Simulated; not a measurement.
## Computed properties of InSb

InSb:
```xyz
2
Lattice="0.0000 3.2249 3.2249 3.2249 0.0000 3.2249 3.2249 3.2249 0.0000" Properties=species:S:1:pos:R:3 pbc="T T T"
Sb     4.8373     4.8373     4.8373
In     0.0000     0.0000     0.0000
```

Space group F-43m (No. 216), zinc blende; conventional cell a = 6.450 Å, b = 6.450 Å, c = 6.450 Å, α = 90.00°, β = 90.00°, γ = 90.00°.

Method: the unnamed program at the LDA level (PAW). The cell and atoms are relaxed at this level. Other levels are named where they apply.

Cell and energy:

```yaml
volume_per_atom: 33.54 Å³
density: 5.86 g/cm³
Formation energy from the elements (no fitted shifts): -87 meV/atom
```

Electronic structure:

```yaml
electronic_character: no gap, with almost no states at the Fermi level (zero-gap or semimetallic)
Density of states at the Fermi level: 0.00 states/eV per atom (mean over ±0.08 eV)
```

Mechanics:

```yaml
Bulk modulus (Birch–Murnaghan fit): 46.4 GPa
Pressure derivative B′: 4.8
Elastic constants (relaxed ions, GPa): C11 = 66.0, C12 = 36.6, C44 = 29.1
mechanical_stability: stable (all eigenvalues of C positive)
hill_bulk_and_shear_moduli: 46.4 and 22.1 GPa
Young's modulus: 57.3 GPa
Poisson's ratio: 0.29
debye_temperature_from_the_elastic_constants: 200 K
```

Phonons:

```yaml
highest_zone_centre_frequency: 178 cm^-1
zone_centre_stability: no imaginary mode at Γ
dynamical_stability_on_the_path: stable (no imaginary branch)
zero_point_energy: 21.9 meV/atom
Vibrational entropy at 300 K: 44.0 J/(K·mol of atoms)
```

Measured values beside these (the calculation is for a static lattice, so differences also hold thermal and zero-point effects unless the basis says static lattice):

```tsv
quantity	measured	LDA	basis and source
gap (eV)	0.26	0.00 (no spin–orbit coupling)	E0, Γ; static lattice; as given in arXiv:2302.06325
a (Å)	6.468	6.450	static lattice; 0 K; static lattice: zero-point anharmonic expansion removed; as given in Daniel Mejia-Rodriguez, S. B. Trickey, Physical review. B. (2018), arXiv:1807.09216
B₀ (GPa)	46.1	46.4	static lattice; 0 K; 0 K value with the zero-point phonon effect removed; as given in Daniel Mejia-Rodriguez, S. B. Trickey, Physical review. B. (2018), arXiv:1807.09216
G_Hill (GPa)	22.1	22.1	temperature not stated; as given in Cormac Toher, Corey Oses, Jose J. Plata et al., Physical Review Materials (2017), arXiv:1611.05714
C11 (GPa)	69.2	66.0	0 K or low temperature; as given in J. Buckeridge, T. D. Veal, C. R. A. Catlow et al., Physical review. B. (2019), arXiv:1907.13063
C12 (GPa)	37.9	36.6	0 K or low temperature; as given in J. Buckeridge, T. D. Veal, C. R. A. Catlow et al., Physical review. B. (2019), arXiv:1907.13063
C44 (GPa)	31.3	29.1	0 K or low temperature; as given in J. Buckeridge, T. D. Veal, C. R. A. Catlow et al., Physical review. B. (2019), arXiv:1907.13063
ω_TO (cm⁻¹)	180	178	room temperature; as given in arXiv:1704.04770
ΔH_f (eV/atom)	-0.16	-0.09	room temperature; 298 K; as given in Yubo Zhang, Daniil A. Kitchaev, Julia Yang et al., npj Computational Materials (2018), doi:10.1038/s41524-018-0065-z
```

Symmetry was held in the LDA relaxation. As this level gives no gap, shear constants depend on the k-mesh and smearing (Fermi–Dirac, 0.1 eV here). As this level gives no gap, phonon frequencies hold no LO–TO term and depend on the k-mesh and smearing (Fermi–Dirac, 0.1 eV here). The references are the lowest solids computed at this level, not always the standard phases. Spin–orbit coupling is left out wherever it is not named.

Potentials: the later of the program's two PAW sets.
